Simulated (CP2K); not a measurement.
# SF2 (sulfur difluoride) at BLYP-D3(BJ)/DZVP-MOLOPT-SR-GTH (core potential)

Aim: the vertical singlet–triplet gap of SF2 (sulfur difluoride) at BLYP-D3(BJ)/DZVP-MOLOPT-SR-GTH (core potential), from 2 runs. 

The results are computed with CP2K 2026.2.

2 further runs of the same task are left out: 2 set aside as unsound or not needed.

**The experiment to reproduce.**

From NIST CCCBDB, for the gas: dipole moment 1.05 D.

The runs below are set against these values where they give the same quantity.

### 1 The system as given

SF2: 3 atoms, total charge 0, spin state singlet. SMILES: `FSF`. Geometry: relaxed at PBE0-D4/def2-TZVP.

Bond lengths: F1–S2 1.590 Å, S2–F3 1.590 Å. Angles: F1–S2–F3 98.6°.

### 2 The energy at BLYP-D3(BJ)/DZVP-MOLOPT-SR-GTH (core potential)

Contents of molecule.xyz:

```xyz
3

F      0.440140     1.116450     0.365400
S     -0.601990     0.126530    -0.315250
F      0.161840    -1.242970    -0.050150
```

Contents of gas.inp:

```
&GLOBAL
  PROJECT gas
  RUN_TYPE ENERGY
  PRINT_LEVEL MEDIUM
&END GLOBAL

&FORCE_EVAL
  METHOD Quickstep
  &DFT
    BASIS_SET_FILE_NAME BASIS_MOLOPT
    POTENTIAL_FILE_NAME GTH_POTENTIALS
    &QS
      METHOD GPW
      EPS_DEFAULT 1.0E-10
    &END QS
    &MGRID
      CUTOFF 400
      REL_CUTOFF 50
      NGRIDS 4
    &END MGRID
    &POISSON
      PERIODIC NONE
      POISSON_SOLVER MULTIPOLE
    &END POISSON
    &SCF
      SCF_GUESS ATOMIC
      EPS_SCF 1.0E-06
      MAX_SCF 40
      &OT
        MINIMIZER DIIS
        PRECONDITIONER FULL_ALL
      &END OT
      &OUTER_SCF
        EPS_SCF 1.0E-06
        MAX_SCF 5
      &END OUTER_SCF
    &END SCF
    &XC
      &XC_FUNCTIONAL BLYP
      &END XC_FUNCTIONAL
      &VDW_POTENTIAL
        POTENTIAL_TYPE PAIR_POTENTIAL
        &PAIR_POTENTIAL
          TYPE DFTD3(BJ)
          PARAMETER_FILE_NAME dftd3.dat
          REFERENCE_FUNCTIONAL BLYP
          R_CUTOFF 15
        &END PAIR_POTENTIAL
      &END VDW_POTENTIAL
    &END XC
    &PRINT
      &MOMENTS
        PERIODIC F
        REFERENCE COM
        MAX_MOMENT 1
      &END MOMENTS
      &MO_CUBES
        NLUMO 1
        NHOMO -1
        WRITE_CUBE F
      &END MO_CUBES
      &HIRSHFELD OFF
      &END HIRSHFELD
    &END PRINT
  &END DFT
  &SUBSYS
    &CELL
      ABC 8 9.4 7.7
      PERIODIC NONE
    &END CELL
    &TOPOLOGY
      COORD_FILE_NAME molecule.xyz
      COORD_FILE_FORMAT XYZ
      &CENTER_COORDINATES
      &END CENTER_COORDINATES
    &END TOPOLOGY
    &KIND F
      BASIS_SET DZVP-MOLOPT-SR-GTH-q7
      POTENTIAL GTH-BLYP-q7
    &END KIND
    &KIND S
      BASIS_SET DZVP-MOLOPT-SR-GTH-q6
      POTENTIAL GTH-BLYP-q6
    &END KIND
  &END SUBSYS
&END FORCE_EVAL
```

Command:

```
OMP_NUM_THREADS=1 cp2k.psmp -i gas.inp > gas.out 2>&1
```

Output:

```text
CP2K| version string:                                       CP2K version 2026.2
[...]
 GLOBAL| Method name                                                        CP2K
[...]
 GLOBAL| Run type                                                         ENERGY
[...]
 DFT| Spin restricted Kohn-Sham (RKS) calculation                            RKS
 DFT| Multiplicity                                                             1
[...]
 DFT| Charge                                                                   0
[...]
 FUNCTIONAL| BECKE88:
 FUNCTIONAL| LYP:
[...]
 QS| Method:                                                                 GPW
[...]
 QS| Density cutoff [a.u.]:                                                200.0
[...]
 QS| Relative density cutoff [a.u.]:                                        25.0
[...]
                             - Atoms:                                          3
[...]
                             - Spherical basis functions:                     39
[...]
 Number of electrons:                                                         20
[...]
     1 OT DIIS     0.15E+00    0.5     0.30316967       -57.5020610414 -5.75E+01
[...]
    39 OT DIIS     0.15E+00    0.5     0.00000079       -58.5974745048 -8.64E-12
  *** SCF run converged in    39 steps ***
[...]
  Overlap energy of the core charge distribution:               0.00000000505852
  Self energy of the core charge distribution:               -153.45972330852823
  Core Hamiltonian energy:                                     41.83542348511706
  Hartree energy:                                              64.55482975020153
  Exchange-correlation energy:                                -11.52577664162316
  Dispersion energy:                                           -0.00222779505298
  Total energy:                                               -58.59747450482725
[...]
                     Mulliken Population Analysis
 #  Atom  Element  Kind  Atomic population                           Net charge
       1     F        1          7.219843                             -0.219843
       2     S        2          5.550307                              0.449693
       3     F        1          7.229850                             -0.229850
 # Total charge                             20.000000                 -0.000000
[...]
  Dipole moment [Debye]
    X= -0.9995440E+00 Y=  0.2197903E+00 Z= -0.5176144E+00  Total=      1.1468743
[...]
 HOMO - LUMO gap [eV] :    2.946751
 ENERGY| Total FORCE_EVAL ( QS ) energy [hartree]            -58.597474504827254
[...]
```

Run time: 20 s. Hardware: 1 thread of Arm Neoverse V1, shared host; peak memory 0.55 GiB.

### 3 The triplet at the same level

Contents of gas.inp:

```
&FORCE_EVAL
 METHOD QUICKSTEP
 &DFT
  BASIS_SET_FILE_NAME BASIS_MOLOPT
  POTENTIAL_FILE_NAME GTH_POTENTIALS
  CHARGE 0
  MULTIPLICITY 3
  UNRESTRICTED_KOHN_SHAM T
  &QS
   METHOD GPW
   EPS_DEFAULT 1.0E-10
  &END QS
  &MGRID
   CUTOFF 400
   REL_CUTOFF 50
   NGRIDS 4
  &END MGRID
  &POISSON
   PERIODIC NONE
   POISSON_SOLVER MULTIPOLE
  &END POISSON
  &SCF
   SCF_GUESS ATOMIC
   EPS_SCF 1.0E-06
   MAX_SCF 30
   &OT ON
    MINIMIZER CG
    PRECONDITIONER FULL_ALL
   &END OT
   &OUTER_SCF
    EPS_SCF 1.0E-06
    MAX_SCF 10
   &END OUTER_SCF
  &END SCF
  # exchange and correlation
  &XC
   &XC_FUNCTIONAL BLYP
   &END XC_FUNCTIONAL
   &VDW_POTENTIAL
    POTENTIAL_TYPE PAIR_POTENTIAL
    &PAIR_POTENTIAL
     TYPE DFTD3(BJ)
     PARAMETER_FILE_NAME dftd3.dat
     REFERENCE_FUNCTIONAL BLYP
     R_CUTOFF 15
    &END PAIR_POTENTIAL
   &END VDW_POTENTIAL
  &END XC
  # extra output
  &PRINT
   &MOMENTS
    PERIODIC F
    REFERENCE COM
    MAX_MOMENT 1
   &END MOMENTS
   &MO_CUBES
    NLUMO 3
    NHOMO -1
    WRITE_CUBE F
   &END MO_CUBES
   &HIRSHFELD OFF
   &END HIRSHFELD
  &END PRINT
 &END DFT
 # atoms, cell and kinds
 &SUBSYS
  &CELL
   ABC [angstrom] 8 9.4 7.7
   PERIODIC NONE
  &END CELL
  &COORD
   F      4.521065     5.879710     4.190325
   S      3.478935     4.889790     3.509675
   F      4.242765     3.520290     3.774775
  &END COORD
  &KIND F
   BASIS_SET DZVP-MOLOPT-SR-GTH-q7
   POTENTIAL GTH-BLYP-q7
  &END KIND
  &KIND S
   BASIS_SET DZVP-MOLOPT-SR-GTH-q6
   POTENTIAL GTH-BLYP-q6
  &END KIND
 &END SUBSYS
&END FORCE_EVAL

&GLOBAL
 PROJECT gas
 RUN_TYPE ENERGY
 PRINT_LEVEL MEDIUM
&END GLOBAL
```

Command:

```
OMP_NUM_THREADS=1 cp2k.psmp -i gas.inp -o gas.out
```

Output:

```text
CP2K| version string:                                       CP2K version 2026.2
[...]
 GLOBAL| Method name                                                        CP2K
[...]
 GLOBAL| Run type                                                         ENERGY
[...]
 DFT| Spin unrestricted (spin-polarized) Kohn-Sham calculation               UKS
 DFT| Multiplicity                                                             3
[...]
 DFT| Charge                                                                   0
[...]
 FUNCTIONAL| BECKE88:
 FUNCTIONAL| LYP:
[...]
 QS| Method:                                                                 GPW
[...]
 QS| Density cutoff [a.u.]:                                                200.0
[...]
 QS| Relative density cutoff [a.u.]:                                        25.0
[...]
                             - Atoms:                                          3
[...]
                             - Spherical basis functions:                     39
[...]
 Number of electrons:                                                         11
[...]
     1 OT CG       0.15E+00    0.9     0.10822693       -57.5204666616 -5.75E+01
[...]
     9 OT CG       0.35E+00    1.0     0.00000094       -58.5073564038 -8.53E-10
  *** SCF run converged in     9 steps ***
[...]
  Overlap energy of the core charge distribution:               0.00000000505852
  Self energy of the core charge distribution:               -153.45972330852823
  Core Hamiltonian energy:                                     41.98733764476802
  Hartree energy:                                              64.50584344398342
  Exchange-correlation energy:                                -11.53858639400536
  Dispersion energy:                                           -0.00222779505298
  Total energy:                                               -58.50735640377660
[...]
                     Mulliken Population Analysis
 #  Atom  Element  Kind  Atomic population (alpha,beta) Net charge  Spin moment
       1     F        1         3.634360     3.522842    -0.157202     0.111519
       2     S        2         3.729051     1.951286     0.319663     1.777766
       3     F        1         3.636588     3.525872    -0.162461     0.110716
 # Total charge and spin       11.000000     9.000000     0.000000     2.000000
[...]
  Dipole moment [Debye]
    X= -0.5359758E+00 Y=  0.1150924E+00 Z= -0.2775408E+00  Total=      0.6144471
[...]
 HOMO - LUMO gap [eV] :    4.695377
 ENERGY| Total FORCE_EVAL ( QS ) energy [hartree]            -58.507356403776605
[...]
```

It took 59 s on 1 thread of Arm Neoverse V1, shared host; peak memory 0.69 GiB.

### 4 What came out

At BLYP-D3(BJ)/DZVP-MOLOPT-SR-GTH (core potential):

```
                                        quantity         value
                           singlet: total energy  -58.59747 Eh
                          singlet: dipole moment        1.15 D
                            singlet: HOMO energy      -5.40 eV
                            singlet: LUMO energy      -2.45 eV
                          singlet: HOMO–LUMO gap       2.95 eV
                      singlet: dispersion energy  -5.85 kJ/mol
                           triplet: total energy  -58.50736 Eh
                          triplet: dipole moment        0.61 D
     triplet: HOMO energy (highest over α and β)      -2.96 eV
                      triplet: dispersion energy  -5.85 kJ/mol
                                   triplet: ⟨S²⟩         2.003
vertical energy of the triplet above the singlet      2.452 eV
```

In words: At this shape the triplet lies 2.45 eV (57 kcal/mol) above the singlet. At BLYP-D3(BJ)/DZVP-MOLOPT-SR-GTH: Experiment gives 1.05 D for the dipole moment (NIST CCCBDB), so the computed value is 0.10 D (9 %) too high.
